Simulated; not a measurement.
# CH5FNPS: one molecule under many settings, part 2 of 2

Gaussian basis; the settings change from run to run.

### 6 B2PLYP/cc-pVTZ-DK

Set apart from the defaults: charge -1, multiplicity 2, a point charge of -1.00 e beside it.

in.yaml

```yaml
crystal:
  periodic: [false, false, false]
  atoms:
    - {symbol: F, position_ang: [-0.651357, -0.227285, 1.679083]}
    - {symbol: C, position_ang: [-0.722176, 0.230085, 0.363934]}
    - {symbol: S, position_ang: [-1.139761, 1.994407, 0.382077]}
    - {symbol: N, position_ang: [0.481445, 0.072379, -0.330343]}
    - {symbol: P, position_ang: [0.836942, -1.435463, -1.057114]}
    - {symbol: H, position_ang: [-1.506971, -0.358483, -0.114728]}
    - {symbol: H, position_ang: [-2.058449, 1.895251, 1.355650]}
    - {symbol: H, position_ang: [1.223663, 0.675808, -0.005589]}
    - {symbol: H, position_ang: [1.738855, -0.971773, -2.049128]}
    - {symbol: H, position_ang: [1.880909, -1.926124, -0.220744]}
basis:
  gaussian: {orbitals: cc-pVTZ-DK, point_charges: [{charge: -1.00, position_ang: [6.090, -0.656, -0.728]}]}
total_charge: -1
magnetization: {spin_polarized: true, initial_magnetization: 1}
hamiltonian: {xc: {name: B2PLYP}}
```

The run is started by

```console
> dft run in.yaml --threads 4 --pin off --events-out ev --progress --plain --max-ram 10444MiB
```

The program printed (excerpt; [...] marks lines left out):

```text
Functional definition: B2PLYP
  name "B2PLYP"
  cite "Grimme, J. Chem. Phys. 124, 034108 (2006) doi:10.1063/1.2148954"
  cite "Becke, Phys. Rev. A 38, 3098 (1988) doi:10.1103/PhysRevA.38.3098"
  cite "Lee, Yang & Parr, Phys. Rev. B 37, 785 (1988) doi:10.1103/PhysRevB.37.785"
[...]
1319 factors; integrals over basis functions are off by at most 8.0e-4 eV
[...]
a density is far from that of the atoms, so the factors are made again for it
1360 factors; integrals over basis functions are off by at most 8.2e-4 eV
[...]
mean field -25484.48358249 eV, -936.5374976531 hartree, gradient 2.8e-6 eV, S^2 0.755057; 5 other end points of the search recorded, 0 dependent functions left out
13 core orbitals not correlated: weight in the atoms' cores, before any rotation towards them, 1.000 or more for the frozen orbitals, at most 0.000 for the correlated occupied ones
reference -25484.48375220 eV, -936.5375038898 hartree; 17, 16 occupied and 198, 199 virtual orbitals, 1360 factors
second order -32.94144465 eV of doubles, -0.00000000 eV of singles
Total energy: -25493.37794225 eV, -936.8643593456 hartree
Relativity: scalar
```

Run time: 31 s. Hardware: 4 threads of Arm Neoverse V1, shared host; peak memory 0.75 GiB.

⟨S²⟩ 0.755.

### 7 BLYP/ANO-RCC-VTZP

Options: multiplicity 3, the search for lower states set to light.

in.yaml, as its differences from that of step 6:

```diff
@@ -14,5 +14,6 @@
 basis:
-  gaussian: {orbitals: cc-pVTZ-DK, point_charges: [{charge: -1.00, position_ang: [6.090, -0.656, -0.728]}]}
-total_charge: -1
-magnetization: {spin_polarized: true, initial_magnetization: 1}
-hamiltonian: {xc: {name: B2PLYP}}
+  gaussian: {orbitals: ANO-RCC-VTZP}
+magnetization: {spin_polarized: true, initial_magnetization: 2}
+hamiltonian: {xc: {name: BLYP}}
+scf: {lower_state_search: light}
+output: {forces: true}
```

Launched as before.

The program printed (excerpt; [...] marks lines left out):

```text
Functional definition: BLYP
  name "BLYP"
  cite "Becke, Phys. Rev. A 38, 3098 (1988) doi:10.1103/PhysRevA.38.3098"
  cite "Lee, Yang & Parr, Phys. Rev. B 37, 785 (1988) doi:10.1103/PhysRevB.37.785"
[...]
1625 factors; their error is unknown
[...]
mean field -25502.44710830 eV, -937.1976450505 hartree, gradient 4.4e-6 eV, S^2 2.003011; 8 other end points of the search recorded, 0 dependent functions left out
[...]
reference -25502.44751099 eV, -937.1976598490 hartree; 30, 28 occupied and 198, 200 virtual orbitals, 1625 factors
Total energy: -25502.44751099 eV, -937.1976598490 hartree
Relativity: scalar
Atom 0 at    -0.651357    -0.227285     1.679083 Å, force     0.155231    -0.337528     1.213775 eV/Å
Atom 1 at    -0.722176     0.230085     0.363934 Å, force    -0.537990    -1.231861    -0.056893 eV/Å
Atom 2 at    -1.139761     1.994407     0.382077 Å, force     1.478299     2.302542    -1.551081 eV/Å
Atom 3 at     0.481445     0.072379    -0.330343 Å, force    -0.229830     0.117438    -0.139703 eV/Å
Atom 4 at     0.836942    -1.435463    -1.057114 Å, force    -0.007001    -1.002106    -0.503238 eV/Å
Atom 5 at    -1.506971    -0.358483    -0.114728 Å, force    -0.322243    -0.117761    -0.173269 eV/Å
Atom 6 at    -2.058449     1.895251     1.355650 Å, force    -1.352907    -0.820659     1.161739 eV/Å
Atom 7 at     1.223663     0.675808    -0.005589 Å, force     0.766277     0.977591    -0.082565 eV/Å
Atom 8 at     1.738855    -0.971773    -2.049128 Å, force     0.173938     0.393725    -0.260981 eV/Å
Atom 9 at     1.880909    -1.926124    -0.220744 Å, force    -0.123774    -0.281380     0.392216 eV/Å
Dipole moment:    -0.009159    -0.016160    -0.116956 e Å
```

It took 39 s on 4 threads of Arm Neoverse V1, shared host; peak memory 1.2 GiB.

Largest force 3.145 eV/Å, dipole 0.57 D, ⟨S²⟩ 2.003.

### 8 MP2/cc-pVTZ

in.yaml, as its differences from that of step 7:

```diff
@@ -14,6 +14,4 @@
 basis:
-  gaussian: {orbitals: ANO-RCC-VTZP}
-magnetization: {spin_polarized: true, initial_magnetization: 2}
-hamiltonian: {xc: {name: BLYP}}
-scf: {lower_state_search: light}
-output: {forces: true}
+  gaussian: {orbitals: cc-pVTZ}
+hamiltonian: {xc: {name: HF}}
+correlation: {method: mp2}
```

Same command.

The program printed:

```text
Functional definition: HF
  name "HF"
  cite "Fock, Z. Phys. 61, 126 (1930) doi:10.1007/BF01340294"
  parent pbe
  exchange = exact_x
  correlation = 0
1319 factors; integrals over basis functions are off by at most 8.0e-4 eV
mean field evaluation 1: about -25385.7095 eV, gradient 3.4e1 eV
mean field evaluation 2: about -25386.0122 eV, gradient 3.5e1 eV
mean field evaluation 4: about -25389.0018 eV, gradient 4.0e0 eV
mean field evaluation 8: about -25389.0727 eV, gradient 2.7e-1 eV
mean field -25389.07307143 eV, -933.0312260433 hartree, gradient 3.0e-6 eV, S^2 0.000000; 0 other end points of the search recorded, 0 dependent functions left out
13 core orbitals not correlated: weight in the atoms' cores, before any rotation towards them, 1.000 or more for the frozen orbitals, at most 0.000 for the correlated occupied ones
reference -25389.07307143 eV, -933.0312260433 hartree; 16, 16 occupied and 199, 199 virtual orbitals, 1319 factors
second order -26.11650229 eV of doubles, -0.00000000 eV of singles
Total energy: -25415.18957372 eV, -933.9909898001 hartree
```

Wall time 2.8 s (4 threads of Arm Neoverse V1, shared host); peak memory 0.52 GiB.

### 9 B2PLYP/pcseg-2

in.yaml, as its differences from that of step 8:

```diff
@@ -14,4 +14,3 @@
 basis:
-  gaussian: {orbitals: cc-pVTZ}
-hamiltonian: {xc: {name: HF}}
-correlation: {method: mp2}
+  gaussian: {orbitals: pcseg-2}
+hamiltonian: {xc: {name: B2PLYP}}
```

The command is unchanged.

The program printed (excerpt; [...] marks lines left out):

```text
Functional definition: B2PLYP
  name "B2PLYP"
  cite "Grimme, J. Chem. Phys. 124, 034108 (2006) doi:10.1063/1.2148954"
  cite "Becke, Phys. Rev. A 38, 3098 (1988) doi:10.1103/PhysRevA.38.3098"
  cite "Lee, Yang & Parr, Phys. Rev. B 37, 785 (1988) doi:10.1103/PhysRevB.37.785"
[...]
1377 factors; integrals over basis functions are off by at most 8.3e-4 eV
[...]
mean field -25433.36848731 eV, -934.6590525525 hartree, gradient 4.6e-6 eV, S^2 0.000000; 0 other end points of the search recorded, 0 dependent functions left out
13 core orbitals not correlated: weight in the atoms' cores, before any rotation towards them, 1.000 or more for the frozen orbitals, at most 0.000 for the correlated occupied ones
reference -25433.36867197 eV, -934.6590593386 hartree; 16, 16 occupied and 199, 199 virtual orbitals, 1377 factors
second order -30.84644554 eV of doubles, -0.00000000 eV of singles
Total energy: -25441.69721227 eV, -934.9651275492 hartree
```

Wall time 5.5 s (4 threads of Arm Neoverse V1, shared host); peak memory 0.56 GiB.

### 10 wB97M-V/cc-pVTZ-DK

This run has density fitting with cc-pVTZ-jkfit, a grid of angular degree 11, the search for lower states set to off.

in.yaml, as its differences from that of step 9:

```diff
@@ -14,3 +14,5 @@
 basis:
-  gaussian: {orbitals: pcseg-2}
-hamiltonian: {xc: {name: B2PLYP}}
+  gaussian: {orbitals: cc-pVTZ-DK, fitting: {mean_field: cc-pVTZ-jkfit}, final_grid: {core_spheres: 5, valence_spheres: 4, degree: 11}}
+hamiltonian: {xc: {name: wB97M-V}}
+scf: {lower_state_search: off}
+output: {forces: true}
```

Same command.

The program printed (excerpt; [...] marks lines left out):

```text
Functional definition: wB97M-V
  name "wB97M-V"
  cite "Mardirossian & Head-Gordon, J. Chem. Phys. 144, 214110 (2016) doi:10.1063/1.4952647"
  cite "Becke, J. Chem. Phys. 107, 8554 (1997) doi:10.1063/1.475007"
  cite "Vydrov & Van Voorhis, J. Chem. Phys. 133, 244103 (2010) doi:10.1063/1.3521275"
  # Of w^i u^j: cxij and so on, Table III.
[...]
  gx(w, u) = 1 - cx + cx01*u + cx10*w
  gss(w, u) = css00 + css04*u^4 + css10*w + css20*w^2 + css43*w^4*u^3
  gos(w, u) = cos00 + cos10*w + (cos20 + cos21*u)*w^2 + (cos60 + cos61*u)*w^6
[...]
      + integral(e_c_pw_mod_opposite_spin*gos(b97_w_opposite, b97_u_opposite)) + vv10(b, c)
[...]
629 factors; integrals over basis functions are off by at most 8.4e-1 eV
629 factors; integrals over basis functions are off by at most 4.7e-7 eV
[...]
Atom 1 at    -0.722176     0.230085     0.363934 Å, force    -0.280669    -0.092824    -0.059876 eV/Å
Atom 2 at    -1.139761     1.994407     0.382077 Å, force    -0.080385     0.143543     0.073408 eV/Å
Atom 3 at     0.481445     0.072379    -0.330343 Å, force     0.225588     0.329750    -0.073466 eV/Å
Atom 4 at     0.836942    -1.435463    -1.057114 Å, force     0.185257    -0.322649    -0.083337 eV/Å
Atom 5 at    -1.506971    -0.358483    -0.114728 Å, force     0.081581     0.058123     0.053819 eV/Å
Atom 6 at    -2.058449     1.895251     1.355650 Å, force     0.048048    -0.007144    -0.032282 eV/Å
Atom 7 at     1.223663     0.675808    -0.005589 Å, force    -0.069001    -0.078488    -0.002336 eV/Å
Atom 8 at     1.738855    -0.971773    -2.049128 Å, force    -0.045193    -0.027269     0.063526 eV/Å
Atom 9 at     1.880909    -1.926124    -0.220744 Å, force    -0.068862     0.054745    -0.055726 eV/Å
Dipole moment:     0.140440    -0.010365    -0.108339 e Å
Checks for a lower state left out: stability, starts, cluster_reference, orbital_swaps, neighbouring_geometries, increment
```

Wall time 3.7 s (4 threads of Arm Neoverse V1, shared host); peak memory 0.53 GiB.

Largest force 0.406 eV/Å, dipole 0.85 D.

### 11 The runs in one table

```csv
level,charge,multiplicity,geometry,functions,energy (eV),time
BLYP/6-31++G**,1,2,relaxed,133,-25438.129,1.8 s
rPW86-PBE/6-31G,0,1,relaxed,63,-25472.869,1.9 s
r2SCAN50/def2-mTZVP,0,1,relaxed,116,-25494.934,3.4 s
r2SCANh/aug-cc-pVDZ,-1,2,"shaken, point charge",168,-25442.699,24 s
B2PLYP/cc-pVTZ-DK,-1,2,"relaxed, point charge",228,-25493.378,31 s
BLYP/ANO-RCC-VTZP,0,3,relaxed,228,-25502.448,39 s
MP2/cc-pVTZ,0,1,relaxed,228,-25415.190,2.8 s
B2PLYP/pcseg-2,0,1,relaxed,228,-25441.697,5.5 s
wB97M-V/cc-pVTZ-DK,0,1,relaxed,228,-25504.268,3.7 s
```

### 12 Summary of results

This closing draws on all 2 parts.

```
                                         quantity                    value
                                             runs                        9
                                         quickest    BLYP/6-31++G**, 1.8 s
                                          slowest  BLYP/ANO-RCC-VTZP, 39 s
spread of total energies, same state and geometry                  89.1 eV
                  dipole, same state and geometry           0.85 to 1.14 D
```

**Reading.** Run time spans a factor of 22, from BLYP/6-31++G** to BLYP/ANO-RCC-VTZP. The jobs differ in tasks and options as well as level. Total energies at one charge and spin differ by 89 eV between levels, so only differences within one level mean anything. Some of these runs are scalar-relativistic and others not, which shifts the totals of all-electron atoms past neon by several eV an atom and more; core potentials, where a basis has them, take the core out of the total altogether. At the PBE0-D4/def2-TZVP geometry and in the same state, the sound runs without point charges leave forces up to 2.69 eV/Å (rPW86-PBE/6-31G). At that geometry and state the dipole changes by 34 % between the lowest and highest value.
